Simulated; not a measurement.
# AlN+ (doublet): inputs that go wrong

4 inputs are run for AlN+ (doublet) as typed; the log has to tell whether the result can be used and what must change.

Program: an electronic-structure code, Gaussian basis. Level of theory: the settings change from run to run. These are calculated values, not measurements.

16 further runs of the same task are left out: 4 that didn't finish, 12 set aside as unsound or not needed.

## 1. The geometry

The geometry is a PBE0/def2-TZVP stationary point (not a proven minimum) of the parent state, kept for this charge and spin.

2 atoms, charge 1, spin multiplicity 2.

Atoms are counted from 1 here; the program's logs count them from 0.

Bond lengths: Al1–N2 1.789 Å.

## 2. Attempt 1

Input file in.yaml:

```yaml
crystal:
  periodic: [false, false, false]
  atoms:
    - {symbol: Al, position_ang: [0.000000, 0.000000, 0.000000]}
    - {symbol: N, position_ang: [0.000000, 0.000000, 1.789283]}
basis:
  gaussian: {orbitals: cc-pVDZ}
total_charge: 1
magnetization: {spin_polarized: false, initial_magnetization: 1}
correlation: {method: sc_nevpt2, electrons: all, active_space: {window: {electrons: 1, orbitals: 2}}}
output: {forces: true}
```

On the command line:

```bash
$ dft run in.yaml --threads 1 --pin off --events-out ev --progress --plain --max-ram 2393MiB
```

Output:

```text
Functional definition: HF
  name "HF"
  cite "Fock, Z. Phys. 61, 126 (1930) doi:10.1007/BF01340294"
  parent pbe
  exchange = exact_x
  correlation = 0
318 factors; integrals over basis functions are off by at most 3.7e-4 eV
mean field evaluation 1: about -8040.5159 eV, gradient 5.6e1 eV
mean field evaluation 2: about -8040.5186 eV, gradient 5.6e1 eV
mean field evaluation 4: about -8051.4144 eV, gradient 8.4e0 eV
mean field evaluation 8: about -8051.8828 eV, gradient 9.7e-2 eV
mean field evaluation 16: about -8051.3494 eV, gradient 6.9e0 eV
mean field evaluation 32: about -8038.2504 eV, gradient 2.6e1 eV
mean field evaluation 64: about -8051.9038 eV, gradient 4.0e-6 eV
mean field evaluation 96: about -8046.8309 eV, gradient 2.1e-6 eV
mean field evaluation 128: about -8051.2369 eV, gradient 8.4e0 eV
mean field evaluation 160: about -8050.0443 eV, gradient 7.7e0 eV
mean field evaluation 192: about -8047.7903 eV, gradient 5.3e0 eV
mean field evaluation 224: about -7997.1074 eV, gradient 1.1e2 eV
mean field -8051.90383288 eV, -295.9020080820 hartree, gradient 1.9e-6 eV, S^2 0.750000; 14 other end points of the search recorded, 0 dependent functions left out
reference -8051.90383288 eV, -295.9020080820 hartree; 10, 9 occupied and 22, 23 virtual orbitals, 318 factors
state -8051.90383288 eV, -295.9020080820 hartree
state -8051.90383288 eV, -295.9020080820 hartree; corrected -8056.75585888 eV, -296.0803167486 hartree
state -8051.88347042 eV, -295.9012597754 hartree
state -8051.88347042 eV, -295.9012597754 hartree; corrected -8055.75632445 eV, -296.0435845358 hartree
state -8051.90383288 eV, -295.9020080820 hartree; corrected -8056.75585888 eV, -296.0803167486 hartree
WARN: 1 active orbitals are nearly empty or full. The corrections depend on them more than the energy does, and are more stable in an active space without them
the calculation of the forces begins
Error: an active orbital is full or empty, and SC-NEVPT2 has no forces then: leave it out of the active space
```

Wall time 1.7 s (1 thread of Arm Neoverse V2, shared host).

**Diagnosis.** The run stopped with an error. It says: «an active orbital is full or empty, and SC-NEVPT2 has no forces then: leave it out of the active space». Cure: drop the forces, or choose an active space whose orbitals are all partly filled.

## 3. Attempt 2

Input file in.yaml:

```yaml
crystal:
  periodic: [false, false, false]
  atoms:
    - {symbol: Al, position_ang: [0.000000, 0.000000, 0.000000]}
    - {symbol: N, position_ang: [0.000000, 0.000000, 1.789283]}
basis:
  gaussian: {orbitals: 6-31G}
total_charge: 1
magnetization: {spin_polarized: false, initial_magnetization: 1}
hamiltonian: {xc: r2scan}
correlation: {method: fic_mrcisd_q, electrons: all, active_space: {window: {electrons: 3, orbitals: 3}}}
```

Launched as before.

Output:

```text
Error: invalid value for `correlation.active_space`: it starts from restricted Hartree–Fock orbitals; set hamiltonian.xc: hf without magnetization.spin_polarized
```

Wall time 0.03 s (1 thread of Arm Neoverse V2, shared host).

What is wrong: The run was refused. An active space is asked on a functional's orbitals. To mend it, start from Hartree-Fock.

## 4. Attempt 3

Input file in.yaml:

```yaml
crystal:
  periodic: [false, false, false]
  atoms:
    - {symbol: Al, position_ang: [0.000000, 0.000000, 0.000000]}
    - {symbol: N, position_ang: [0.000000, 0.000000, 1.789283]}
basis:
  gaussian: {orbitals: "6-31++G**", fitting: {mean_field: def2-universal-jkfit}}
total_charge: 1
magnetization: {spin_polarized: false, initial_magnetization: 1}
correlation: {method: sc_nevpt2, electrons: outside_noble_gas, active_space: {window: {electrons: 3, orbitals: 3}, states: [{multiplicity: 2, weights: [1, 1]}], root: 2}}
```

The command is unchanged.

Output:

```text
Error: the active space averages no state 2, counted from zero
```

Run time: 0.03 s. Hardware: 1 thread of Arm Neoverse V2, shared host.

What is wrong: The run was refused. The root asked for lies beyond the states averaged. Cure: average more states or name a lower root.

## 5. Attempt 4

Input file in.yaml:

```yaml
crystal:
  periodic: [false, false, false]
  atoms:
    - {symbol: Al, position_ang: [0.000000, 0.000000, 0.000000]}
    - {symbol: N, position_ang: [0.000000, 0.000000, 0.946889]}
basis:
  gaussian: {orbitals: cc-pVDZ}
total_charge: 1
magnetization: {spin_polarized: false, initial_magnetization: 1}
hamiltonian: {xc: {name: r2SCAN}}
correlation: {method: ccsdt_q_b, electrons: outside_noble_gas}
accuracy: high
output: {forces: true}
```

The command is unchanged.

Output:

```text
Functional definition: r2SCAN
  name "r2SCAN"
  cite "Furness, Kaplan, Ning, Perdew & Sun, J. Phys. Chem. Lett. 11, 8208 (2020) doi:10.1021/acs.jpclett.0c02405"
  cite "Furness, Kaplan, Ning, Perdew & Sun, J. Phys. Chem. Lett. 11, 9248 (2020) doi:10.1021/acs.jpclett.0c03077"
  parent r2scan
  parameter k0 = 0.174
  parameter k1 = 0.065
  parameter a1 = 4.9479
  exchange = r2scan_x(k0 = k0, k1 = k1, a1 = a1)
  correlation = r2scan_c
614 factors; integrals over basis functions are off by at most 3.8e-9 eV
mean field evaluation 1: about -8010.2769 eV, gradient 9.4e1 eV
mean field evaluation 2: about -8010.2663 eV, gradient 9.4e1 eV
mean field evaluation 4: about -8035.0582 eV, gradient 1.7e1 eV
mean field evaluation 8: about -8037.2292 eV, gradient 8.0e-1 eV
mean field evaluation 16: about -8037.2301 eV, gradient 6.5e-6 eV
mean field evaluation 32: about -8004.4168 eV, gradient 1.7e1 eV
mean field -8037.23010833 eV, -295.3627586508 hartree, gradient 8.2e-8 eV, S^2 0.750000; 0 other end points of the search recorded, 0 dependent functions left out
mean field evaluation 64: about -8013.2706 eV, gradient 7.8e0 eV
6 core orbitals not correlated: weight in the atoms' cores, before any rotation towards them, 0.993 or more for the frozen orbitals, at most 0.002 for the correlated occupied ones
reference -8017.82159568 eV, -294.6495089667 hartree; 4, 3 occupied and 22, 23 virtual orbitals, 614 factors
second order -3.64723117 eV of doubles, -0.17473933 eV of singles
cycle   1  -4.06512649 eV  change   -2.4e-1 eV  update   5.1e-2
cycle   2  -4.24391755 eV  change   -1.8e-1 eV  update   2.3e-2
cycle   3  -4.33278620 eV  change   -8.9e-2 eV  update   1.1e-2
cycle   4  -4.33139623 eV  change    1.4e-3 eV  update   3.2e-3
cycle   5  -4.33018539 eV  change    1.2e-3 eV  update   1.7e-3
cycle   6  -4.33009829 eV  change    8.7e-5 eV  update   7.2e-4
cycle   7  -4.33020134 eV  change   -1.0e-4 eV  update   3.4e-4
cycle   8  -4.33013569 eV  change    6.6e-5 eV  update   1.5e-4
cycle   9  -4.33007467 eV  change    6.1e-5 eV  update   5.9e-5
cycle  10  -4.33004936 eV  change    2.5e-5 eV  update   2.3e-5
cycle  11  -4.33006229 eV  change   -1.3e-5 eV  update   1.1e-5
cycle  12  -4.33005656 eV  change    5.7e-6 eV  update   4.6e-6
cycle  13  -4.33006011 eV  change   -3.5e-6 eV  update   2.1e-6
cycle  14  -4.33005862 eV  change    1.5e-6 eV  update   8.3e-7
cycle  15  -4.33005857 eV  change    4.3e-8 eV  update   3.0e-7
cycle  16  -4.33005873 eV  change   -1.6e-7 eV  update   1.4e-7
cycle  17  -4.33005879 eV  change   -5.7e-8 eV  update   6.2e-8
cycle  18  -4.33005881 eV  change   -2.1e-8 eV  update   2.8e-8
cycle  19  -4.33005879 eV  change    1.3e-8 eV  update   1.6e-8
cycle  20  -4.33005879 eV  change   7.7e-12 eV  update   1.6e-8
cycle  21  -4.33005879 eV  change    6.9e-9 eV  update   5.8e-9
cycle  22  -4.33005878 eV  change    3.5e-9 eV  update   2.4e-9
cycle  23  -4.33005878 eV  change   6.7e-10 eV  update  7.9e-10
cycle  24  -4.33005878 eV  change   3.6e-10 eV  update  3.3e-10
perturbative correction -0.00769369 eV, -0.0002827379 hartree
the calculation of the forces begins
Total energy: -8022.15934816 eV, -294.8089184299 hartree
Atom 0 at     0.000000     0.000000     0.000000 Å, force    -0.000000     0.000000  -150.362407 eV/Å
Atom 1 at     0.000000     0.000000     0.946889 Å, force     0.000000    -0.000000   150.362407 eV/Å
Dipole moment:    -0.000000    -0.000000    -0.561028 e Å
```

Wall time 27 s (1 thread of Arm Neoverse V2, shared host); peak memory 0.51 GiB.

Diagnosis: The run converged, which proves nothing about the input. The coordinates are scaled by the bohr-ångström factor. The shortest distance is 0.95 Å, against 1.79 Å in the geometry of step 1. Its energy belongs to another geometry. To mend it, restore the coordinates in ångström.

## 6. How the runs ended

```tsv
attempt	level	ended	cause	time
1	NEVPT2(1,2)/cc-pVDZ	stopped by an error	an active orbital is full or empty, and SC-NEVPT2 has no forces then: leave it out of the active space	1.7 s
2	MRCISD+Q(3,3)/6-31G	refused	an active space is asked on a functional's orbitals	0.03 s
3	NEVPT2(3,3)/6-31++G**	refused	the root asked for lies beyond the states averaged	0.03 s
4	CCSDT(Q)/B/cc-pVDZ	converged	the coordinates are scaled by the bohr-ångström factor	27 s
```

1 stopped by an error, 2 refused, 1 converged. The input that converges on a wrong geometry or spin is the dangerous one: no error points at it, so geometry and ⟨S²⟩ have to be checked.
